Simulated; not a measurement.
# SO₂F₂: one molecule under many settings

Aim: run SO₂F₂ under a spread of inputs, and see what each costs and gives.

The runs use an electronic-structure code, Gaussian basis; the settings change from run to run.

## (1) The relaxed structure

The structure was relaxed beforehand with PBE0-D4 in a triple-zeta def2 set.

SMILES `O=S(=O)(F)F`, 5 atoms, charge 0, spin multiplicity 1.

Atoms are counted from 1 here; the program's logs count them from 0.

Bond lengths: O1–S2 1.404 Å, S2–O3 1.404 Å, S2–F4 1.539 Å, S2–F5 1.539 Å. Angles: O1–S2–O3 124.9°, O1–S2–F4 108.1°, O1–S2–F5 108.1°, O3–S2–F4 108.1°, O3–S2–F5 108.1°, F4–S2–F5 95.6°.

Geometry (Å):

```mol
F2O2S
  3D, bonds by distance, orders not assigned

  5  4  0  0  0  0  0  0  0  0999 V2000
   -0.3882   -0.1511    1.4217 O   0  0
    0.0709   -0.0969    0.0959 S   0  0
    1.1296   -0.8622   -0.4187 O   0  0
   -1.1409   -0.2676   -0.8374 F   0  0
    0.3286    1.3778   -0.2614 F   0  0
  1  2  8  0
  2  3  8  0
  2  4  8  0
  2  5  8  0
M  END
```

## (2) B97/ANO-RCC-VTZP

This run has finite nuclei.

File in.yaml:

```yaml
crystal:
  periodic: [false, false, false]
  atoms:
    - {symbol: O, position_ang: [-0.388173, -0.151073, 1.421719]}
    - {symbol: S, position_ang: [0.070873, -0.096864, 0.095874]}
    - {symbol: O, position_ang: [1.129589, -0.862245, -0.418749]}
    - {symbol: F, position_ang: [-1.140880, -0.267578, -0.837449]}
    - {symbol: F, position_ang: [0.328593, 1.377759, -0.261405]}
basis:
  gaussian: {orbitals: ANO-RCC-VTZP, nuclear_model: gaussian}
hamiltonian: {xc: {name: B97}}
```

Started as:

```bash
dft run in.yaml --threads 2 --pin off --events-out ev --progress --plain --max-ram 32768MiB --backend cpu
```

The log of the run:

```text
Functional definition: B97
  name "B97"
  cite "Becke, J. Chem. Phys. 107, 8554 (1997) doi:10.1063/1.475007"
  parameter cx = 0.1943
  parameter cx0 = 0.8094
  parameter cx1 = 0.5073
  parameter cx2 = 0.7481
  parameter css0 = 0.1737
  parameter css1 = 2.3487
  parameter css2 = -2.4868
  parameter cos0 = 0.9454
  parameter cos1 = 0.7471
  parameter cos2 = -4.5961
  exchange = spin_sum(e_x_unif_s*poly(b97_u_x, cx0, cx1, cx2)) + cx*exact_x
  correlation = spin_sum(e_c_pw_same_spin*poly(b97_u_same, css0, css1, css2))
      + integral(e_c_pw_opposite_spin*poly(b97_u_opposite, cos0, cos1, cos2))
1200 factors; their error is unknown
mean field evaluation 1: about -20390.5268 eV, gradient 8.0e1 eV
mean field evaluation 2: about -20363.8624 eV, gradient 1.5e2 eV
mean field evaluation 4: about -20399.9626 eV, gradient 7.7e0 eV
mean field evaluation 8: about -20400.1205 eV, gradient 1.2e-1 eV
mean field -20400.12052433 eV, -749.6906015709 hartree, gradient 7.5e-5 eV, S^2 0.000000; 0 other end points of the search recorded, 0 dependent functions left out
reference -20400.12056208 eV, -749.6906029579 hartree; 25, 25 occupied and 129, 129 virtual orbitals, 1200 factors
Total energy: -20400.12056208 eV, -749.6906029579 hartree
Relativity: scalar
```

Wall time 7 s (2 threads, shared host).

## (3) B97/def2-mTZVPP

Set apart from the defaults: unrestricted orbitals, atoms shaken by 0.08 Å, finite nuclei, high accuracy.

File in.yaml:

```yaml
crystal:
  periodic: [false, false, false]
  atoms:
    - {symbol: O, position_ang: [-0.417489, -0.300229, 1.409237]}
    - {symbol: S, position_ang: [0.121893, -0.190082, 0.084339]}
    - {symbol: O, position_ang: [1.120341, -0.879710, -0.338528]}
    - {symbol: F, position_ang: [-1.184342, -0.310746, -0.848457]}
    - {symbol: F, position_ang: [0.446710, 1.454872, -0.310212]}
basis:
  gaussian: {orbitals: def2-mTZVPP, nuclear_model: gaussian}
magnetization: {spin_polarized: true, initial_magnetization: 0}
hamiltonian: {xc: {name: B97}}
accuracy: high
output: {forces: true}
```

Same command.

The log of the run:

```text
Functional definition: B97
  name "B97"
  cite "Becke, J. Chem. Phys. 107, 8554 (1997) doi:10.1063/1.475007"
  parameter cx = 0.1943
  parameter cx0 = 0.8094
  parameter cx1 = 0.5073
  parameter cx2 = 0.7481
  parameter css0 = 0.1737
  parameter css1 = 2.3487
  parameter css2 = -2.4868
  parameter cos0 = 0.9454
  parameter cos1 = 0.7471
  parameter cos2 = -4.5961
  exchange = spin_sum(e_x_unif_s*poly(b97_u_x, cx0, cx1, cx2)) + cx*exact_x
  correlation = spin_sum(e_c_pw_same_spin*poly(b97_u_same, css0, css1, css2))
      + integral(e_c_pw_opposite_spin*poly(b97_u_opposite, cos0, cos1, cos2))
2285 factors; integrals over basis functions are off by at most 3.4e-9 eV
mean field evaluation 1: about -20348.9888 eV, gradient 5.8e1 eV
mean field evaluation 2: about -20323.8807 eV, gradient 1.1e2 eV
mean field evaluation 4: about -20358.9333 eV, gradient 6.7e0 eV
mean field evaluation 8: about -20359.3163 eV, gradient 1.5e-1 eV
mean field evaluation 16: about -20359.3164 eV, gradient 3.1e-5 eV
mean field -20359.31639344 eV, -748.1910774184 hartree, gradient 2.7e-8 eV, S^2 0.000000; 0 other end points of the search recorded, 0 dependent functions left out
the calculation of the forces begins
reference -20359.31639466 eV, -748.1910774633 hartree; 25, 25 occupied and 98, 98 virtual orbitals, 2285 factors
Total energy: -20359.31639466 eV, -748.1910774633 hartree
Atom 0 at    -0.417489    -0.300229     1.409237 Å, force     0.073016     0.630071     0.285626 eV/Å
Atom 1 at     0.121893    -0.190082     0.084339 Å, force   -13.367578    10.693046     5.590797 eV/Å
Atom 2 at     1.120341    -0.879710    -0.338528 Å, force    13.026192    -8.943767    -6.360029 eV/Å
Atom 3 at    -1.184342    -0.310746    -0.848457 Å, force     0.950781     0.114001    -0.194898 eV/Å
Atom 4 at     0.446710     1.454872    -0.310212 Å, force    -0.682412    -2.493352     0.678504 eV/Å
Dipole moment:     0.040162    -0.095138    -0.140713 e Å
```

It took 29 s on 2 threads, shared host; peak memory 0.96 GiB.

Largest force 18.008 eV/Å, dipole 0.84 D, ⟨S²⟩ 0.000.

## (4) B3LYP/cc-pVDZ

Options: atoms shaken by 0.03 Å, density fitting with cc-pVTZ-jkfit, a grid of angular degree 47, the search for lower states set to light.

File in.yaml:

```yaml
crystal:
  periodic: [false, false, false]
  atoms:
    - {symbol: O, position_ang: [-0.378979, -0.206755, 1.417954]}
    - {symbol: S, position_ang: [0.140997, -0.077632, 0.076875]}
    - {symbol: O, position_ang: [1.128983, -0.847526, -0.394865]}
    - {symbol: F, position_ang: [-1.129123, -0.257054, -0.849965]}
    - {symbol: F, position_ang: [0.333343, 1.387130, -0.224060]}
basis:
  gaussian: {orbitals: cc-pVDZ, fitting: {mean_field: cc-pVTZ-jkfit}, final_grid: {core_spheres: 20, valence_spheres: 16, degree: 47}}
hamiltonian: {xc: {name: B3LYP}}
scf: {lower_state_search: light}
output: {forces: true}
```

Launched as before.

The log of the run:

```text
Functional definition: B3LYP
  name "B3LYP"
  cite "Stephens, Devlin, Chabalowski & Frisch, J. Phys. Chem. 98, 11623 (1994) doi:10.1021/j100096a001"
  cite "Becke, Phys. Rev. A 38, 3098 (1988) doi:10.1103/PhysRevA.38.3098"
  cite "Lee, Yang & Parr, Phys. Rev. B 37, 785 (1988) doi:10.1103/PhysRevB.37.785"
  cite "Vosko, Wilk & Nusair, Can. J. Phys. 58, 1200 (1980) doi:10.1139/p80-159"
  parameter a0 = 0.2
  parameter ax = 0.72
  parameter ac = 0.81
  exchange = (1 - a0 - ax)*slater_x + ax*b88_x + a0*exact_x
  correlation = (1 - ac)*vwn_rpa_c + ac*lyp_c
437 factors; integrals over basis functions are off by at most 1.6e-1 eV
mean field evaluation 1: about -20350.0827 eV, gradient 7.9e1 eV
mean field evaluation 2: about -20325.4630 eV, gradient 1.4e2 eV
mean field evaluation 4: about -20360.2233 eV, gradient 7.1e0 eV
mean field evaluation 8: about -20360.3017 eV, gradient 1.2e-1 eV
mean field -20360.30168277 eV, -748.2272861336 hartree, gradient 2.0e-5 eV, S^2 0.000000; 0 other end points of the search recorded, 0 dependent functions left out
the calculation of the forces begins
reference -20360.30181051 eV, -748.2272908279 hartree; 25, 25 occupied and 49, 49 virtual orbitals, 437 factors
Total energy: -20360.30181051 eV, -748.2272908279 hartree
Atom 0 at    -0.378979    -0.206755     1.417954 Å, force     0.044031     0.330389     0.655139 eV/Å
Atom 1 at     0.140997    -0.077632     0.076875 Å, force    -7.944953     1.134443     5.562819 eV/Å
Atom 2 at     1.128983    -0.847526    -0.394865 Å, force     7.857491    -5.297003    -4.091404 eV/Å
Atom 3 at    -1.129123    -0.257054    -0.849965 Å, force    -0.801894     0.003409    -1.116700 eV/Å
Atom 4 at     0.333343     1.387130    -0.224060 Å, force     0.845325     3.828762    -1.009854 eV/Å
Dipole moment:     0.076740     0.182326    -0.197373 e Å
```

It took 2.1 s on 2 threads, shared host.

Largest force 10.322 eV/Å, dipole 1.34 D.

## (5) SVWN5/def2-SVPD

This run has atoms shaken by 0.15 Å, high accuracy.

File in.yaml:

```yaml
crystal:
  periodic: [false, false, false]
  atoms:
    - {symbol: O, position_ang: [-0.462116, 0.068574, 1.438602]}
    - {symbol: S, position_ang: [0.301540, -0.013492, 0.069992]}
    - {symbol: O, position_ang: [1.199083, -1.051870, -0.572319]}
    - {symbol: F, position_ang: [-1.175160, -0.453760, -0.832597]}
    - {symbol: F, position_ang: [0.442079, 1.347160, -0.398278]}
basis:
  gaussian: {orbitals: def2-SVPD}
hamiltonian: {xc: {name: SVWN5}}
accuracy: high
```

The command is unchanged.

The log of the run:

```text
Functional definition: SVWN5
  name "SVWN5"
  cite "Dirac, Proc. Camb. Phil. Soc. 26, 376 (1930) doi:10.1017/S0305004100016108"
  cite "Slater, Phys. Rev. 81, 385 (1951) doi:10.1103/PhysRev.81.385"
  cite "Vosko, Wilk & Nusair, Can. J. Phys. 58, 1200 (1980) doi:10.1139/p80-159"
  exchange = slater_x
  correlation = vwn5_c
2317 factors; integrals over basis functions are off by at most 3.3e-9 eV
mean field evaluation 1: about -20235.7698 eV, gradient 8.9e1 eV
mean field evaluation 2: about -20118.5001 eV, gradient 2.5e2 eV
mean field evaluation 4: about -20246.5990 eV, gradient 4.5e1 eV
mean field evaluation 8: about -20250.2022 eV, gradient 1.0e0 eV
mean field evaluation 16: about -20250.2000 eV, gradient 6.6e-5 eV
mean field -20250.19996586 eV, -744.1811226668 hartree, gradient 2.0e-8 eV, S^2 0.000000; 0 other end points of the search recorded, 0 dependent functions left out
reference -20250.19996976 eV, -744.1811228100 hartree; 25, 25 occupied and 94, 94 virtual orbitals, 2317 factors
Total energy: -20250.19996976 eV, -744.1811228100 hartree
```

It took 4.4 s on 2 threads, shared host.

## (6) wB97X/def2-mTZVP

This run has density fitting with def2-universal-jkfit.

File in.yaml:

```yaml
crystal:
  periodic: [false, false, false]
  atoms:
    - {symbol: O, position_ang: [-0.388173, -0.151073, 1.421719]}
    - {symbol: S, position_ang: [0.070873, -0.096864, 0.095874]}
    - {symbol: O, position_ang: [1.129589, -0.862245, -0.418749]}
    - {symbol: F, position_ang: [-1.140880, -0.267578, -0.837449]}
    - {symbol: F, position_ang: [0.328593, 1.377759, -0.261405]}
basis:
  gaussian: {orbitals: def2-mTZVP, fitting: {mean_field: def2-universal-jkfit}}
hamiltonian: {xc: {name: wB97X}}
output: {forces: true}
```

Launched as before.

The log of the run:

```text
Functional definition: wB97X
  name "wB97X"
  cite "Chai & Head-Gordon, J. Chem. Phys. 128, 084106 (2008) doi:10.1063/1.2834918"
  cite "Becke, J. Chem. Phys. 107, 8554 (1997) doi:10.1063/1.475007"
  parameter omega = 0.3/bohr
  parameter cx = 0.157706
  parameter cx1 = 0.726479
  parameter cx2 = 1.04760
  parameter cx3 = -5.70635
  parameter cx4 = 13.2794
  parameter css1 = -4.33879
  parameter css2 = 18.2308
  parameter css3 = -31.7430
  parameter css4 = 17.2901
  parameter cos1 = 2.37031
  parameter cos2 = -11.3995
  parameter cos3 = 6.58405
  parameter cos4 = -3.78132
  # The coefficients of nought are those of the uniform gas.
  exchange = spin_sum(e_x_unif_sr(omega)*poly(b97_u_x, 1 - cx, cx1, cx2, cx3, cx4)) + cx*exact_x_sr(omega)
      + exact_x_lr(omega)
  correlation = spin_sum(e_c_pw_same_spin*poly(b97_u_same, 1, css1, css2, css3, css4))
      + integral(e_c_pw_opposite_spin*poly(b97_u_opposite, 1, cos1, cos2, cos3, cos4))
436 factors; integrals over basis functions are off by at most 1.6e0 eV
436 factors; integrals over basis functions are off by at most 3.2e-5 eV
mean field evaluation 1: about -20353.2234 eV, gradient 7.8e1 eV
mean field evaluation 2: about -20348.9702 eV, gradient 9.7e1 eV
mean field evaluation 4: about -20362.6493 eV, gradient 3.2e0 eV
mean field evaluation 8: about -20362.6649 eV, gradient 4.8e-2 eV
mean field evaluation 16: about -20362.6649 eV, gradient 2.2e-5 eV
mean field -20362.66490028 eV, -748.3141327751 hartree, gradient 1.5e-5 eV, S^2 0.000000; 0 other end points of the search recorded, 0 dependent functions left out
the calculation of the forces begins
reference -20362.66488471 eV, -748.3141322030 hartree; 25, 25 occupied and 83, 83 virtual orbitals, 436 factors
Total energy: -20362.66488471 eV, -748.3141322030 hartree
Atom 0 at    -0.388173    -0.151073     1.421719 Å, force    -0.765758     0.007921     1.930803 eV/Å
Atom 1 at     0.070873    -0.096864     0.095874 Å, force     0.180527    -0.246732     0.244214 eV/Å
Atom 2 at     1.129589    -0.862245    -0.418749 Å, force     1.547103    -1.075810    -0.873815 eV/Å
Atom 3 at    -1.140880    -0.267578    -0.837449 Å, force    -1.203001    -0.151170    -0.933656 eV/Å
Atom 4 at     0.328593     1.377759    -0.261405 Å, force     0.241129     1.465791    -0.367546 eV/Å
Dipole moment:    -0.097439     0.133172    -0.131813 e Å
```

Run time: 4.3 s. Hardware: 2 threads, shared host.

Largest force 2.077 eV/Å, dipole 1.01 D.

(Part 1 of 2 ends here.)
